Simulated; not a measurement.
# CHAl (triplet): wave-function methods side by side at distance Al1–H3 = 2.890 Å, 6-31G, part 2 of 2

Gaussian basis; 6-31G, core rule «outside noble gas», up to 6 orbitals frozen. The steps go on from the part before.

## 11. CCSDTQ on UHF

Contents of in.yaml:

```yaml
crystal:
  periodic: [false, false, false]
  atoms:
    - {symbol: Al, position_ang: [0.000000, 0.000000, -0.324600]}
    - {symbol: C, position_ang: [0.000000, 0.000000, -2.240800]}
    - {symbol: H, position_ang: [0.000000, 0.000000, 2.565400]}
basis:
  gaussian: {orbitals: 6-31G}
magnetization: {spin_polarized: true, initial_magnetization: 2}
correlation: {method: ccsdtq, electrons: outside_noble_gas}
```

On the command line:

```console
dft run in.yaml --threads 1 --pin off --events-out ev --progress --plain --max-ram 2393MiB
```

Log, shortened:

```text
Functional definition: HF
  name "HF"
  cite "Fock, Z. Phys. 61, 126 (1930) doi:10.1007/BF01340294"
  parent pbe
[...]
499 factors; integrals over basis functions are off by at most 2.3e-7 eV
[...]
mean field -7622.17039321 eV, -280.1095954577 hartree, gradient 1.6e-6 eV, S^2 2.986109; 18 other end points of the search recorded, 0 dependent functions left out
determinant -7622.17039321 eV, -280.1095954577 hartree, with singles and doubles -7624.45700292 eV, -280.1936268149 hartree
determinant -7621.02906002 eV, -280.0676522367 hartree, with singles and doubles -7623.21270319 eV, -280.1478996429 hartree
determinant -7621.00679234 eV, -280.0668339144 hartree, with singles and doubles -7623.67228226 eV, -280.1647888624 hartree
determinant -7620.93469465 eV, -280.0641843731 hartree, with singles and doubles -7623.69868979 eV, -280.1657593212 hartree
[...]
determinant -7619.43945275 eV, -280.0092352469 hartree, with singles and doubles -7622.42234887 eV, -280.1188546574 hartree
determinant -7619.29302247 eV, -280.0038540336 hartree, with singles and doubles -7622.27964128 eV, -280.1136102502 hartree
determinant -7618.76786368 eV, -279.9845548040 hartree, with singles and doubles -7621.38043141 eV, -280.0805648972 hartree
determinant -7619.44704367 eV, -280.0095142081 hartree, with singles and doubles -7623.42103845 eV, -280.1555558228 hartree
6 core orbitals not correlated: weight in the atoms' cores, before any rotation towards them, 1.000 or more for the frozen orbitals, at most 0.000 for the correlated occupied ones
reference -7622.17039321 eV, -280.1095954577 hartree; 5, 3 occupied and 13, 15 virtual orbitals, 499 factors
second order -1.54393547 eV of doubles, -0.00000000 eV of singles
cycle   1  -1.92232655 eV  change   -3.8e-1 eV  update   8.3e-2
[...]
cycle   2  -2.44712247 eV  change    5.5e-8 eV  update   1.3e-7
Total energy: -7624.61751568 eV, -280.1995255499 hartree
```

It took 61 s on 1 thread of Arm Neoverse V1, shared host.

From the report: ⟨S²⟩ of the determinant 2.986 (pure triplet: 2.00); correlation -2.4471 eV; T1 0.069; largest double amplitude 0.22. The determinant is far from a pure spin state, so its energy mixes those of several spin states (harmless only where they are near-degenerate, as at dissociation).

## 12. CASSCF and MRCISD+Q, 4 electrons in 4 orbitals

in.yaml, as its differences from that of step 11:

```diff
@@ -8,3 +8,3 @@
   gaussian: {orbitals: 6-31G}
-magnetization: {spin_polarized: true, initial_magnetization: 2}
-correlation: {method: ccsdtq, electrons: outside_noble_gas}
+magnetization: {spin_polarized: false, initial_magnetization: 2}
+correlation: {method: fic_mrcisd_q, electrons: outside_noble_gas, active_space: {window: {electrons: 4, orbitals: 4}}}
```

Launched as before.

Log, shortened:

```text
Functional definition: HF
  name "HF"
  cite "Fock, Z. Phys. 61, 126 (1930) doi:10.1007/BF01340294"
  parent pbe
[...]
297 factors; integrals over basis functions are off by at most 1.4e-4 eV
[...]
mean field -7619.57649306 eV, -280.0142713857 hartree, gradient 1.9e-6 eV, S^2 2.000000; 18 other end points of the search recorded, 0 dependent functions left out
reference -7619.57649306 eV, -280.0142713857 hartree; 11, 9 occupied and 13, 15 virtual orbitals, 297 factors
state -7622.13589991 eV, -280.1083278526 hartree
contracted CI cycle   1: correlation 0.00000000 eV, 0.0000000000 hartree, residual 8.89e0 eV
contracted CI cycle   2: correlation -2.00622055 eV, -0.0737272454 hartree, residual 2.05e0 eV
contracted CI cycle   3: correlation -2.16205534 eV, -0.0794540683 hartree, residual 1.01e0 eV
contracted CI cycle   4: correlation -2.19894026 eV, -0.0808095641 hartree, residual 4.31e-1 eV
contracted CI cycle   5: correlation -2.20680647 eV, -0.0810986420 hartree, residual 2.27e-1 eV
contracted CI cycle   6: correlation -2.20872904 eV, -0.0811692951 hartree, residual 1.05e-1 eV
contracted CI cycle   7: correlation -2.20906534 eV, -0.0811816539 hartree, residual 3.90e-2 eV
contracted CI cycle   8: correlation -2.20911580 eV, -0.0811835081 hartree, residual 1.64e-2 eV
contracted CI cycle   9: correlation -2.20912317 eV, -0.0811837792 hartree, residual 7.45e-3 eV
contracted CI cycle  10: correlation -2.20912477 eV, -0.0811838381 hartree, residual 2.54e-3 eV
contracted CI cycle  11: correlation -2.20912495 eV, -0.0811838447 hartree, residual 8.59e-4 eV
state -7622.13589991 eV, -280.1083278526 hartree; corrected -7624.59042458 eV, -280.1985299702 hartree
Total energy: -7624.59042458 eV, -280.1985299702 hartree
```

Run time: 1.1 s. Hardware: 1 thread of Arm Neoverse V1, shared host.

From the report: 10 determinants; active occupations 1.20, 1.00, 1.00, 0.80.

## 13. CASSCF and NEVPT2, 4 electrons in 4 orbitals

in.yaml, as its differences from that of step 12:

```diff
@@ -9,2 +9,2 @@
 magnetization: {spin_polarized: false, initial_magnetization: 2}
-correlation: {method: fic_mrcisd_q, electrons: outside_noble_gas, active_space: {window: {electrons: 4, orbitals: 4}}}
+correlation: {method: sc_nevpt2, electrons: outside_noble_gas, active_space: {window: {electrons: 4, orbitals: 4}}}
```

Launched as before.

Log, shortened:

```text
Functional definition: HF
  name "HF"
  cite "Fock, Z. Phys. 61, 126 (1930) doi:10.1007/BF01340294"
  parent pbe
[...]
297 factors; integrals over basis functions are off by at most 1.4e-4 eV
[...]
mean field -7619.57649306 eV, -280.0142713857 hartree, gradient 1.9e-6 eV, S^2 2.000000; 18 other end points of the search recorded, 0 dependent functions left out
reference -7619.57649306 eV, -280.0142713857 hartree; 11, 9 occupied and 13, 15 virtual orbitals, 297 factors
state -7622.13589991 eV, -280.1083278526 hartree
state -7622.13589991 eV, -280.1083278526 hartree; corrected -7623.69076792 eV, -280.1654681978 hartree
Total energy: -7623.69076792 eV, -280.1654681978 hartree
```

Wall time 0.81 s (1 thread of Arm Neoverse V1, shared host).

From the report: 10 determinants; active occupations 1.20, 1.00, 1.00, 0.80.

## 14. CASSCF and MRCISD+Q, 8 electrons in 9 orbitals

in.yaml, as its differences from that of step 13:

```diff
@@ -9,2 +9,2 @@
 magnetization: {spin_polarized: false, initial_magnetization: 2}
-correlation: {method: sc_nevpt2, electrons: outside_noble_gas, active_space: {window: {electrons: 4, orbitals: 4}}}
+correlation: {method: fic_mrcisd_q, electrons: outside_noble_gas, active_space: {window: {electrons: 8, orbitals: 9}, shells: [{species: Al, l: s, shell: 3}, {species: Al, l: p, shell: 3}, {species: C, l: s, shell: 2}, {species: C, l: p, shell: 2}, {species: H, l: s, shell: 1}]}}
```

The command is unchanged.

Log, shortened:

```text
Functional definition: HF
  name "HF"
  cite "Fock, Z. Phys. 61, 126 (1930) doi:10.1007/BF01340294"
  parent pbe
[...]
499 factors; integrals over basis functions are off by at most 2.3e-7 eV
[...]
mean field -7619.57660526 eV, -280.0142755089 hartree, gradient 2.0e-6 eV, S^2 2.000000; 18 other end points of the search recorded, 0 dependent functions left out
reference -7619.57660526 eV, -280.0142755089 hartree; 11, 9 occupied and 13, 15 virtual orbitals, 499 factors
state -7623.61288043 eV, -280.1626058854 hartree
contracted CI cycle   1: correlation 0.00000000 eV, 0.0000000000 hartree, residual 6.69e0 eV
contracted CI cycle   2: correlation -0.92389348 eV, -0.0339524590 hartree, residual 1.46e0 eV
contracted CI cycle   3: correlation -0.96714526 eV, -0.0355419328 hartree, residual 3.33e-1 eV
contracted CI cycle   4: correlation -0.96947125 eV, -0.0356274112 hartree, residual 8.74e-2 eV
contracted CI cycle   5: correlation -0.96964109 eV, -0.0356336527 hartree, residual 2.26e-2 eV
contracted CI cycle   6: correlation -0.96965264 eV, -0.0356340774 hartree, residual 6.10e-3 eV
contracted CI cycle   7: correlation -0.96965346 eV, -0.0356341073 hartree, residual 1.52e-3 eV
contracted CI cycle   8: correlation -0.96965351 eV, -0.0356341091 hartree, residual 3.96e-4 eV
state -7623.61288043 eV, -280.1626058854 hartree; corrected -7624.60761445 eV, -280.1991616864 hartree
Total energy: -7624.60761445 eV, -280.1991616864 hartree
Checks for a lower state left out: starts, orbital_swaps
```

Wall time 4.8 s (1 thread of Arm Neoverse V1, shared host); peak memory 0.32 GiB.

From the report: 3,880 determinants; active occupations 1.98, 1.90, 1.33, 0.98, 0.98, 0.69, 0.06, 0.06, 0.03.

## 15. CASSCF and NEVPT4(SD), 8 electrons in 9 orbitals

Contents of in.yaml:

```yaml
crystal:
  periodic: [false, false, false]
  atoms:
    - {symbol: Al, position_ang: [0.000000, 0.000000, -0.324600]}
    - {symbol: C, position_ang: [0.000000, 0.000000, -2.240800]}
    - {symbol: H, position_ang: [0.000000, 0.000000, 2.565400]}
basis:
  gaussian: {orbitals: 6-31G}
magnetization: {spin_polarized: false, initial_magnetization: 2}
correlation: {method: fic_nevpt4_sd, electrons: outside_noble_gas, active_space: {window: {electrons: 8, orbitals: 9}, shells: [{species: Al, l: s, shell: 3}, {species: Al, l: p, shell: 3}, {species: C, l: s, shell: 2}, {species: C, l: p, shell: 2}, {species: H, l: s, shell: 1}]}}
```

Launched as before.

Log, shortened:

```text
Functional definition: HF
  name "HF"
  cite "Fock, Z. Phys. 61, 126 (1930) doi:10.1007/BF01340294"
  parent pbe
[...]
499 factors; integrals over basis functions are off by at most 2.3e-7 eV
[...]
mean field -7619.57660526 eV, -280.0142755089 hartree, gradient 2.0e-6 eV, S^2 2.000000; 18 other end points of the search recorded, 0 dependent functions left out
reference -7619.57660526 eV, -280.0142755089 hartree; 11, 9 occupied and 13, 15 virtual orbitals, 499 factors
state -7623.61288043 eV, -280.1626058854 hartree
state -7623.61288043 eV, -280.1626058854 hartree; corrected -7624.57940207 eV, -280.1981249004 hartree
Total energy: -7624.57940207 eV, -280.1981249004 hartree
Checks for a lower state left out: starts, orbital_swaps
```

Wall time 4.6 s (1 thread of Arm Neoverse V1, shared host); peak memory 0.32 GiB.

From the report: 3,880 determinants; active occupations 1.98, 1.90, 1.33, 0.98, 0.98, 0.69, 0.06, 0.06, 0.03.

## 16. CASSCF and NEVPT2, 8 electrons in 9 orbitals

Contents of in.yaml:

```yaml
crystal:
  periodic: [false, false, false]
  atoms:
    - {symbol: Al, position_ang: [0.000000, 0.000000, -0.324600]}
    - {symbol: C, position_ang: [0.000000, 0.000000, -2.240800]}
    - {symbol: H, position_ang: [0.000000, 0.000000, 2.565400]}
basis:
  gaussian: {orbitals: 6-31G}
magnetization: {spin_polarized: false, initial_magnetization: 2}
correlation: {method: sc_nevpt2, electrons: outside_noble_gas, active_space: {window: {electrons: 8, orbitals: 9}, shells: [{species: Al, l: s, shell: 3}, {species: Al, l: p, shell: 3}, {species: C, l: s, shell: 2}, {species: C, l: p, shell: 2}, {species: H, l: s, shell: 1}]}}
```

Same command.

Log, shortened:

```text
Functional definition: HF
  name "HF"
  cite "Fock, Z. Phys. 61, 126 (1930) doi:10.1007/BF01340294"
  parent pbe
[...]
499 factors; integrals over basis functions are off by at most 2.3e-7 eV
[...]
mean field -7619.57660526 eV, -280.0142755089 hartree, gradient 2.0e-6 eV, S^2 2.000000; 18 other end points of the search recorded, 0 dependent functions left out
reference -7619.57660526 eV, -280.0142755089 hartree; 11, 9 occupied and 13, 15 virtual orbitals, 499 factors
state -7623.61288043 eV, -280.1626058854 hartree
state -7623.61288043 eV, -280.1626058854 hartree; corrected -7624.35108419 eV, -280.1897343734 hartree
Total energy: -7624.35108419 eV, -280.1897343734 hartree
Checks for a lower state left out: starts, orbital_swaps
```

It took 3.6 s on 1 thread of Arm Neoverse V1, shared host.

From the report: 3,880 determinants; active occupations 1.98, 1.90, 1.33, 0.98, 0.98, 0.69, 0.06, 0.06, 0.03.

## 17. Full CI

Contents of in.yaml:

```yaml
crystal:
  periodic: [false, false, false]
  atoms:
    - {symbol: Al, position_ang: [0.000000, 0.000000, -0.324600]}
    - {symbol: C, position_ang: [0.000000, 0.000000, -2.240800]}
    - {symbol: H, position_ang: [0.000000, 0.000000, 2.565400]}
basis:
  gaussian: {orbitals: 6-31G}
magnetization: {spin_polarized: false, initial_magnetization: 2}
correlation: {method: fci, electrons: outside_noble_gas}
```

The command is unchanged.

Log, shortened:

```text
Functional definition: HF
  name "HF"
  cite "Fock, Z. Phys. 61, 126 (1930) doi:10.1007/BF01340294"
  parent pbe
[...]
499 factors; integrals over basis functions are off by at most 2.3e-7 eV
[...]
mean field -7619.57660526 eV, -280.0142755089 hartree, gradient 2.0e-6 eV, S^2 2.000000; 18 other end points of the search recorded, 0 dependent functions left out
determinant -7619.57660526 eV, -280.0142755089 hartree, with singles and doubles -7622.29685887 eV, -280.1142429852 hartree
determinant -7619.37041520 eV, -280.0066981638 hartree, with singles and doubles -7624.04886968 eV, -280.1786281948 hartree
determinant -7619.08805682 eV, -279.9963216847 hartree, with singles and doubles -7623.21301783 eV, -280.1479112058 hartree
determinant -7617.88765647 eV, -279.9522077857 hartree, with singles and doubles -7623.15382605 eV, -280.1457359482 hartree
determinant -7619.37041520 eV, -280.0066981638 hartree, with singles and doubles -7624.32585899 eV, -280.1888073641 hartree
unrestricted determinant -7622.17039320 eV, -280.1095954576 hartree, S^2 2.9861
6 core orbitals not correlated: weight in the atoms' cores, before any rotation towards them, 1.000 or more for the frozen orbitals, at most 0.000 for the correlated occupied ones
reference -7619.57660526 eV, -280.0142755089 hartree; 5, 3 occupied and 13, 15 virtual orbitals, 499 factors
state -7624.61807523 eV, -280.1995461131 hartree
6 core orbitals not correlated: weight in the atoms' cores, before any rotation towards them, 1.000 or more for the frozen orbitals, at most 0.000 for the correlated occupied ones
state -7624.61839009 eV, -280.1995576837 hartree
Total energy: -7624.61839009 eV, -280.1995576837 hartree
```

Run time: 69 s. Hardware: 1 thread of Arm Neoverse V1, shared host; peak memory 0.36 GiB.

From the report: 2,340,352 determinants, symmetry A2.

## 18. Natural occupations

Natural occupations of the FCI state about the gap (report; correlated orbitals 1 to 10): 1.967, 1.886, 1.345, 0.980, 0.980, 0.667, 0.056, 0.056, 0.029, 0.010. The count of effectively unpaired electrons, Σ n²(2 − n)², is 3.64; a single determinant of this spin has 2.

## 19. The ladder

The yardstick is full CI for this spin, exact in this basis with these frozen cores. Rows without a time come out of other runs: HF, MP2 and CCSD of CCSD(T), CCSDT of CCSDT(Q), CASSCF and MRCISD of the multireference runs. The times of RCCSD(T), UCCSD(T) include forces.

Differences are taken before rounding.

```
            method  energy from the lowest RHF (kcal/mol)  from FCI (kcal/mol)    time
               UHF                                 -59.81               +56.45        
              RMP2                                -111.76                +4.51        
              UMP2                                 -95.42               +20.85        
              CISD                                 -82.58               +33.69   1.1 s
             RCCSD                                -110.20                +6.07        
             UCCSD                                -112.72                +3.55        
          RCCSD(T)                                -114.98                +1.28   2.8 s
          UCCSD(T)                                -114.34                +1.93   1.8 s
           BCCD(T)                                -114.31                +1.96   2.4 s
            RCCSDT                                -115.52                +0.75        
            UCCSDT                                -115.80                +0.47        
            CISDTQ                                -115.44                +0.83     7 s
         RCCSDT(Q)                                -116.40                -0.13   6.5 s
         UCCSDT(Q)                                -116.18                +0.09   4.6 s
           RCCSDTQ                                -116.22                +0.05    70 s
           UCCSDTQ                                -116.25                +0.02    61 s
       CASSCF pair                                 -59.02               +57.25        
       NEVPT2 pair                                 -94.88               +21.39  0.81 s
       MRCISD pair                                -109.96                +6.30        
     MRCISD+Q pair                                -115.62                +0.64   1.1 s
    CASSCF valence                                 -93.08               +23.19        
    NEVPT2 valence                                -110.10                +6.16   3.6 s
NEVPT4(SD) valence                                -115.37                +0.90   4.6 s
    MRCISD valence                                -115.44                +0.83        
  MRCISD+Q valence                                -116.02                +0.25   4.8 s
               FCI                                -116.27                    0    69 s
```

Among the levels timed on like hardware and quicker than the yardstick, those that no quicker one beats, quickest first: NEVPT2 pair (0.81 s, +21.39 kcal/mol); MRCISD+Q pair (1.1 s, +0.64 kcal/mol); UCCSDT(Q) (4.6 s, +0.09 kcal/mol); UCCSDTQ (61 s, +0.02 kcal/mol).

Left out of the table: RHF (another determinant or state than the rows shown).

The program flags RCCSD(T), BCCD(T), RCCSDT(Q), RCCSDTQ as in doubt (see the logs), so those rows may rest on another solution; read them beside their warnings.

## 20. Outcome

What follows sums up all 2 parts.

| quantity | value |
| --- | --- |
| FCI below the RHF energy | -5.0419 eV |
| RMP2 from FCI | +4.51 kcal/mol |
| UMP2 from FCI | +20.85 kcal/mol |
| RCCSD from FCI | +6.07 kcal/mol |
| RCCSD(T) from FCI | +1.28 kcal/mol |
| UCCSD(T) from FCI | +1.93 kcal/mol |
| RCCSDT(Q) from FCI | -0.13 kcal/mol |
| UCCSDT(Q) from FCI | +0.09 kcal/mol |
| NEVPT2 pair from FCI | +21.39 kcal/mol |
| MRCISD+Q pair from FCI | +0.64 kcal/mol |
| NEVPT2 valence from FCI | +6.16 kcal/mol |
| levels within 1 kcal/mol (43 meV) | RCCSDT, UCCSDT, CISDTQ, RCCSDT(Q), UCCSDT(Q), RCCSDTQ, UCCSDTQ, MRCISD+Q pair, NEVPT4(SD) valence, MRCISD valence, MRCISD+Q valence |
| T1 diagnostic | 0.220 |
| effectively unpaired electrons | 3.64 |

What this shows: RCCSD(T) lands +1.28 kcal/mol from the yardstick (1.1 % of the correlation energy). CCSD(T) misses by +1.28 kcal/mol on the restricted determinant and by +1.93 kcal/mol on the unrestricted one; the two need not hold the same state or core. RCCSDT(Q) falls below full CI, which methods that aren't variational can do. With 3.6 effectively unpaired electrons against 2 the state is strongly multireference. Coupled cluster on one determinant still stays close here. Of the multireference levels listed MRCISD+Q valence comes nearest in total energy (+0.25 kcal/mol), which doesn't show that its space is the better one. These misses are within one basis, not against nature; the frozen cores of restricted and unrestricted runs differ, which can shift their rows.

For cost: UCCSDTQ gets within 0.02 kcal/mol in 61 s, where FCI took 69 s; the quickest level in the cost chart, NEVPT2 pair, takes 0.81 s and misses by 21.39 kcal/mol.
